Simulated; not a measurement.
System: CaCl2 (Pnnm, No. 58). Method: BLYP (PAW).

Numerical settings: plane-wave cutoff 520 eV, 8×6×6 k mesh (along the axes of the cell as run), Fermi–Dirac smearing 0.01 eV, scalar-relativistic PAW data made under PBE.

Cell (measured lattice):

Space group Pnnm (No. 58); a = 6.240 Å, b = 6.430 Å, c = 4.200 Å, α = β = γ = 90.00°

| atom | site | symmetry | x | y | z |
|---|---|---|---|---|---|
| Ca | 2a | ..2/m | 0.0000 | 0.0000 | 0.0000 |
| Cl | 4g | ..m | 0.2750 | 0.3250 | 0.0000 |

Q: Estimate the band gap that the calculation returns.

A: 
- band gap: 5.35 eV (direct)

Measured, for comparison: band gap 6.9 eV (temperature not stated, not corrected to a static lattice; as tabulated in Aguado et al. (1999), arXiv:cond-mat/9901145). Computed (rounded) less measured: band gap -1.55 eV.

Note: cell and atoms aren't relaxed at this level (largest force component 0.12 eV/Å, pressure 2.2 GPa).

It cost around 70 core-seconds (rough) of CPU time.

The program is a first-principles code.
